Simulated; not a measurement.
# C₃H₄N₂: a spread of methods and bases

Aim: run C₃H₄N₂ under a spread of inputs, and see what each costs and gives.

Method: the settings change from run to run; program: unnamed code, Gaussian basis.

**1. The geometry**

The structure was relaxed beforehand with PBE0-D4 in a triple-zeta def2 set.

SMILES `CN=C=C=N`, 9 atoms, charge 0, spin multiplicity 1.

Atoms are counted from 1 here; the program's logs count them from 0.

Bond lengths: C1–N2 1.448 Å, C1–H6 1.094 Å, C1–H7 1.093 Å, C1–H8 1.093 Å, N2–C3 1.235 Å, C3–C4 1.285 Å, C4–N5 1.238 Å, N5–H9 1.023 Å. Angles: N2–C1–H6 113.8°, N2–C1–H7 108.1°, N2–C1–H8 108.1°, H6–C1–H7 109.9°, H6–C1–H8 109.9°, H7–C1–H8 106.8°, C1–N2–C3 120.0°, N2–C3–C4 163.3°, C3–C4–N5 163.2°, C4–N5–H9 112.7°.

**2. SVWN5/def2-TZVPD**

Options: a grid of angular degree 11, a point charge of 0.50 e beside it.

in.yaml

```yaml
crystal:
  periodic: [false, false, false]
  atoms:
    - {symbol: C, position_ang: [0.513219, -1.615783, -0.644329]}
    - {symbol: N, position_ang: [0.904885, -0.410403, 0.055827]}
    - {symbol: C, position_ang: [0.076452, 0.483641, 0.255561]}
    - {symbol: C, position_ang: [-0.491373, 1.575263, 0.626404]}
    - {symbol: N, position_ang: [-1.324006, 2.470035, 0.825394]}
    - {symbol: H, position_ang: [-0.536745, -1.626777, -0.950194]}
    - {symbol: H, position_ang: [0.720524, -2.468932, 0.006640]}
    - {symbol: H, position_ang: [1.157469, -1.723896, -1.520577]}
    - {symbol: H, position_ang: [-0.931926, 3.270553, 1.328173]}
basis:
  gaussian: {orbitals: def2-TZVPD, final_grid: {core_spheres: 5, valence_spheres: 4, degree: 11}, point_charges: [{charge: 0.50, position_ang: [6.056, -0.285, -0.908]}]}
hamiltonian: {xc: {name: SVWN5}}
```

Launch:

```console
dft run in.yaml --threads 2 --pin off --events-out ev --progress --plain --max-ram 4352MiB
```

What it wrote:

```text
Functional definition: SVWN5
  name "SVWN5"
  cite "Dirac, Proc. Camb. Phil. Soc. 26, 376 (1930) doi:10.1017/S0305004100016108"
  cite "Slater, Phys. Rev. 81, 385 (1951) doi:10.1103/PhysRev.81.385"
  cite "Vosko, Wilk & Nusair, Can. J. Phys. 58, 1200 (1980) doi:10.1139/p80-159"
  exchange = slater_x
  correlation = vwn5_c
1084 factors; their error is unknown
mean field evaluation 1: about -6090.7593 eV, gradient 7.3e1 eV
mean field evaluation 2: about -6074.3968 eV, gradient 1.1e2 eV
mean field evaluation 4: about -6102.0027 eV, gradient 1.4e1 eV
mean field evaluation 8: about -6102.4705 eV, gradient 3.4e-1 eV
mean field evaluation 16: about -6102.4538 eV, gradient 2.1e-2 eV
mean field -6102.45381243 eV, -224.2610412150 hartree, gradient 3.1e-5 eV, S^2 0.000000; 0 other end points of the search recorded, 0 dependent functions left out
reference -6102.45385558 eV, -224.2610428008 hartree; 18, 18 occupied and 203, 203 virtual orbitals, 1084 factors
Total energy: -6102.45385558 eV, -224.2610428008 hartree
```

It took 1.2 s on 2 threads of Arm Neoverse V1, shared host.

**3. wB97M-V/def2-mTZVPP**

Options: a grid of angular degree 11.

Edit in.yaml of step 2 so:

```diff
@@ -13,3 +13,4 @@
 basis:
-  gaussian: {orbitals: def2-TZVPD, final_grid: {core_spheres: 5, valence_spheres: 4, degree: 11}, point_charges: [{charge: 0.50, position_ang: [6.056, -0.285, -0.908]}]}
-hamiltonian: {xc: {name: SVWN5}}
+  gaussian: {orbitals: def2-mTZVPP, final_grid: {core_spheres: 5, valence_spheres: 4, degree: 11}}
+hamiltonian: {xc: {name: wB97M-V}}
+output: {forces: true}
```

Same command.

What it wrote:

```text
Functional definition: wB97M-V
  name "wB97M-V"
  cite "Mardirossian & Head-Gordon, J. Chem. Phys. 144, 214110 (2016) doi:10.1063/1.4952647"
  cite "Becke, J. Chem. Phys. 107, 8554 (1997) doi:10.1063/1.475007"
  cite "Vydrov & Van Voorhis, J. Chem. Phys. 133, 244103 (2010) doi:10.1063/1.3521275"
  # Of w^i u^j: cxij and so on, Table III.
  parameter omega = 0.3/bohr
  parameter cx = 0.15
  parameter cx01 = 1.007
  parameter cx10 = 0.259
  parameter css00 = 0.443
  parameter css04 = -1.437
  parameter css10 = -4.535
  parameter css20 = -3.390
  parameter css43 = 4.278
  parameter cos00 = 1.000
  parameter cos10 = 1.358
  parameter cos20 = 2.924
  parameter cos21 = -8.812
  parameter cos60 = -1.390
  parameter cos61 = 9.142
  parameter b = 6.0
  parameter c = 0.01
  gx(w, u) = 1 - cx + cx01*u + cx10*w
  gss(w, u) = css00 + css04*u^4 + css10*w + css20*w^2 + css43*w^4*u^3
  gos(w, u) = cos00 + cos10*w + (cos20 + cos21*u)*w^2 + (cos60 + cos61*u)*w^6
  exchange = spin_sum(e_x_unif_sr(omega)*gx(b97_w, b97_u_x)) + cx*exact_x_sr(omega) + exact_x_lr(omega)
  correlation = spin_sum(e_c_pw_mod_same_spin*gss(b97_w, b97_u_same))
      + integral(e_c_pw_mod_opposite_spin*gos(b97_w_opposite, b97_u_opposite)) + vv10(b, c)
1092 factors; their error is unknown
263 factors; integrals over basis functions are off by at most 1.2e-5 eV
mean field evaluation 1: about -6149.3284 eV, gradient 4.0e1 eV
mean field evaluation 2: about -6150.6882 eV, gradient 3.3e1 eV
mean field evaluation 4: about -6152.6434 eV, gradient 1.7e0 eV
mean field evaluation 8: about -6152.6651 eV, gradient 1.0e-1 eV
mean field evaluation 16: about -6152.6574 eV, gradient 4.2e-4 eV
mean field -6152.65739293 eV, -226.1059887692 hartree, gradient 3.2e-5 eV, S^2 0.000000; 0 other end points of the search recorded, 0 dependent functions left out
the calculation of the forces begins
reference -6152.65742357 eV, -226.1059898953 hartree; 18, 18 occupied and 107, 107 virtual orbitals, 1092 factors
Total energy: -6152.65742357 eV, -226.1059898953 hartree
Atom 0 at     0.513219    -1.615783    -0.644329 Å, force    -0.097114    -0.401552    -0.224100 eV/Å
Atom 1 at     0.904885    -0.410403     0.055827 Å, force     0.163152     0.240568     0.164018 eV/Å
Atom 2 at     0.076452     0.483641     0.255561 Å, force     0.038364    -0.155975    -0.064352 eV/Å
Atom 3 at    -0.491373     1.575263     0.626404 Å, force    -0.034899     0.107064     0.041393 eV/Å
Atom 4 at    -1.324006     2.470035     0.825394 Å, force    -0.080096     0.097566     0.024838 eV/Å
Atom 5 at    -0.536745    -1.626777    -0.950194 Å, force     0.038921     0.047918     0.035359 eV/Å
Atom 6 at     0.720524    -2.468932     0.006640 Å, force    -0.019342     0.090449    -0.006824 eV/Å
Atom 7 at     1.157469    -1.723896    -1.520577 Å, force    -0.038107     0.057177     0.061884 eV/Å
Atom 8 at    -0.931926     3.270553     1.328173 Å, force     0.029121    -0.083217    -0.032217 eV/Å
Dipole moment:     0.085749    -0.146480    -0.046980 e Å
```

It took 4.5 s on 2 threads of Arm Neoverse V1, shared host; peak memory 0.25 GiB.

Largest force 0.470 eV/Å, dipole 0.85 D.

**4. RPBE/aug-cc-pVDZ**

This run has charge +1, multiplicity 2, density fitting with cc-pVTZ-jkfit, D3(BJ) with three-body dispersion.

Edit in.yaml of step 3 so:

```diff
@@ -13,4 +13,6 @@
 basis:
-  gaussian: {orbitals: def2-mTZVPP, final_grid: {core_spheres: 5, valence_spheres: 4, degree: 11}}
-hamiltonian: {xc: {name: wB97M-V}}
+  gaussian: {orbitals: aug-cc-pVDZ, fitting: {mean_field: cc-pVTZ-jkfit}}
+total_charge: 1
+magnetization: {spin_polarized: true, initial_magnetization: 1}
+hamiltonian: {xc: {name: RPBE}, dispersion: d3bjatm}
 output: {forces: true}
```

Launched as before.

What it wrote:

```text
Functional definition: RPBE
  name "RPBE"
  cite "Hammer, Hansen & Nørskov, Phys. Rev. B 59, 7413 (1999) doi:10.1103/PhysRevB.59.7413"
  cite "Perdew, Burke & Ernzerhof, Phys. Rev. Lett. 77, 3865 (1996) doi:10.1103/PhysRevLett.77.3865"
  parameter kappa = 0.804
  parameter beta = 0.06672455060314922
  exchange = rpbe_x(kappa = kappa, mu = beta*pi^2/3)
  correlation = pbe_c(beta = beta)
515 factors; integrals over basis functions are off by at most 1.8e-1 eV
mean field evaluation 1: about -6132.9162 eV, gradient 5.4e1 eV
mean field evaluation 2: about -6103.2637 eV, gradient 8.8e1 eV
mean field evaluation 4: about -6145.4775 eV, gradient 1.6e1 eV
mean field evaluation 8: about -6146.5719 eV, gradient 2.4e-1 eV
mean field evaluation 16: about -6146.5711 eV, gradient 1.1e-3 eV
mean field -6146.57105412 eV, -225.8823199434 hartree, gradient 7.5e-5 eV, S^2 0.751595; 0 other end points of the search recorded, 0 dependent functions left out
the calculation of the forces begins
reference -6146.57111971 eV, -225.8823223537 hartree; 18, 17 occupied and 133, 134 virtual orbitals, 515 factors
Total energy: -6147.37172472 eV, -225.9117440453 hartree
Atom 0 at     0.513219    -1.615783    -0.644329 Å, force     0.481047    -0.952616    -0.327909 eV/Å
Atom 1 at     0.904885    -0.410403     0.055827 Å, force    -1.985027     0.890373    -0.132519 eV/Å
Atom 2 at     0.076452     0.483641     0.255561 Å, force     2.633731    -2.517531    -0.476394 eV/Å
Atom 3 at    -0.491373     1.575263     0.626404 Å, force    -2.434093     2.938489     0.738891 eV/Å
Atom 4 at    -1.324006     2.470035     0.825394 Å, force     1.431117    -1.140606    -0.147966 eV/Å
Atom 5 at    -0.536745    -1.626777    -0.950194 Å, force    -0.278890     0.225856     0.030848 eV/Å
Atom 6 at     0.720524    -2.468932     0.006640 Å, force     0.203432    -0.349230     0.300699 eV/Å
Atom 7 at     1.157469    -1.723896    -1.520577 Å, force     0.383087    -0.044061    -0.325095 eV/Å
Atom 8 at    -0.931926     3.270553     1.328173 Å, force    -0.434405     0.949325     0.339445 eV/Å
Dipole moment:    -0.002305     0.114041     0.055053 e Å
```

It took 3.9 s on 2 threads of Arm Neoverse V1, shared host.

Largest force 3.887 eV/Å, ⟨S²⟩ 0.752.

**5. PBE/aug-cc-pVTZ**

Set apart from the defaults: charge +1, multiplicity 2, restricted open-shell orbitals, atoms shaken by 0.08 Å, a point charge of 1.00 e beside it, high accuracy.

in.yaml

```yaml
crystal:
  periodic: [false, false, false]
  atoms:
    - {symbol: C, position_ang: [0.342905, -1.657258, -0.724507]}
    - {symbol: N, position_ang: [0.937243, -0.309133, 0.184776]}
    - {symbol: C, position_ang: [0.054774, 0.482378, 0.251492]}
    - {symbol: C, position_ang: [-0.513514, 1.510106, 0.556333]}
    - {symbol: N, position_ang: [-1.312353, 2.353791, 0.829178]}
    - {symbol: H, position_ang: [-0.349600, -1.537761, -1.035192]}
    - {symbol: H, position_ang: [0.793671, -2.406100, -0.107171]}
    - {symbol: H, position_ang: [1.165868, -1.672420, -1.614542]}
    - {symbol: H, position_ang: [-1.059197, 3.205477, 1.316209]}
basis:
  gaussian: {orbitals: aug-cc-pVTZ, point_charges: [{charge: 1.00, position_ang: [5.604, 0.868, -0.491]}]}
total_charge: 1
magnetization: {spin_polarized: false, initial_magnetization: 1}
hamiltonian: {xc: {name: PBE}}
accuracy: high
```

Same command.

What it wrote:

```text
Functional definition: PBE
  name "PBE"
  cite "Perdew, Burke & Ernzerhof, Phys. Rev. Lett. 77, 3865 (1996) doi:10.1103/PhysRevLett.77.3865"
  parent pbe
  parameter kappa = 0.804
  parameter beta = 0.06672455060314922
  exchange = pbe_x(kappa = kappa, mu = beta*pi^2/3)
  correlation = pbe_c(beta = beta)
4753 factors; integrals over basis functions are off by at most 2.8e-9 eV
mean field evaluation 1: about -6116.1414 eV, gradient 8.5e1 eV
mean field evaluation 2: about -6116.1367 eV, gradient 8.5e1 eV
mean field evaluation 4: about -6105.3835 eV, gradient 9.7e1 eV
mean field evaluation 8: about -6132.7159 eV, gradient 1.7e0 eV
mean field evaluation 16: about -6132.7221 eV, gradient 2.5e-3 eV
mean field evaluation 32: about -6131.2611 eV, gradient 3.0e0 eV
mean field -6132.72212079 eV, -225.3733810307 hartree, gradient 8.4e-8 eV, S^2 0.750000; 1 other end points of the search recorded, 0 dependent functions left out
reference -6132.72212708 eV, -225.3733812617 hartree; 18, 17 occupied and 304, 305 virtual orbitals, 4753 factors
Total energy: -6132.72212708 eV, -225.3733812617 hartree
```

Wall time 53 s (2 threads of Arm Neoverse V1, shared host); peak memory 3 GiB.

**6. LC-wPBE/def2-mTZVPP**

Options: multiplicity 3, the search for lower states set to full.

in.yaml

```yaml
crystal:
  periodic: [false, false, false]
  atoms:
    - {symbol: C, position_ang: [0.513219, -1.615783, -0.644329]}
    - {symbol: N, position_ang: [0.904885, -0.410403, 0.055827]}
    - {symbol: C, position_ang: [0.076452, 0.483641, 0.255561]}
    - {symbol: C, position_ang: [-0.491373, 1.575263, 0.626404]}
    - {symbol: N, position_ang: [-1.324006, 2.470035, 0.825394]}
    - {symbol: H, position_ang: [-0.536745, -1.626777, -0.950194]}
    - {symbol: H, position_ang: [0.720524, -2.468932, 0.006640]}
    - {symbol: H, position_ang: [1.157469, -1.723896, -1.520577]}
    - {symbol: H, position_ang: [-0.931926, 3.270553, 1.328173]}
basis:
  gaussian: {orbitals: def2-mTZVPP}
magnetization: {spin_polarized: true, initial_magnetization: 2}
hamiltonian: {xc: {name: LC-wPBE}}
scf: {lower_state_search: full}
```

The command is unchanged.

What it wrote:

```text
Functional definition: LC-wPBE
  name "LC-wPBE"
  cite "Vydrov & Scuseria, J. Chem. Phys. 125, 234109 (2006) doi:10.1063/1.2409292"
  cite "Heyd & Scuseria, J. Chem. Phys. 120, 7274 (2004) doi:10.1063/1.1668634"
  cite "Ernzerhof & Perdew, J. Chem. Phys. 109, 3313 (1998) doi:10.1063/1.476928"
  cite "Perdew, Burke & Ernzerhof, Phys. Rev. Lett. 77, 3865 (1996) doi:10.1103/PhysRevLett.77.3865"
  parent pbe
  parameter omega = 0.4/bohr
  exchange = pbe_x_sr(omega) + exact_x_lr(omega)
  correlation = pbe_c
1092 factors; their error is unknown
373 factors; integrals over basis functions are off by at most 3.0e-5 eV
mean field evaluation 1: about -6145.8939 eV, gradient 2.9e1 eV
mean field evaluation 2: about -6146.9953 eV, gradient 2.5e1 eV
mean field evaluation 4: about -6149.2627 eV, gradient 1.3e0 eV
mean field evaluation 8: about -6149.2880 eV, gradient 1.2e-1 eV
mean field evaluation 16: about -6149.2637 eV, gradient 2.4e-3 eV
mean field evaluation 32: about -5898.8439 eV, gradient 2.0e2 eV
mean field evaluation 64: about -6149.2130 eV, gradient 1.5e0 eV
mean field evaluation 96: about -6149.2880 eV, gradient 9.9e-2 eV
mean field evaluation 128: about -6149.2637 eV, gradient 5.7e-3 eV
mean field evaluation 160: about -6149.2637 eV, gradient 5.7e-4 eV
mean field evaluation 192: about -5925.0013 eV, gradient 1.7e2 eV
mean field evaluation 224: about -6142.8067 eV, gradient 3.2e1 eV
mean field evaluation 256: about -6149.2665 eV, gradient 5.9e-1 eV
mean field -6149.26370066 eV, -225.9812728788 hartree, gradient 4.1e-5 eV, S^2 2.034322; 8 other end points of the search recorded, 0 dependent functions left out
reference -6149.26370067 eV, -225.9812728790 hartree; 19, 17 occupied and 106, 108 virtual orbitals, 1092 factors
Total energy: -6149.26370067 eV, -225.9812728790 hartree
```

It took 18 s on 2 threads of Arm Neoverse V1, shared host; peak memory 0.29 GiB.

⟨S²⟩ 2.034.

(Part 1 of 2 ends here.)
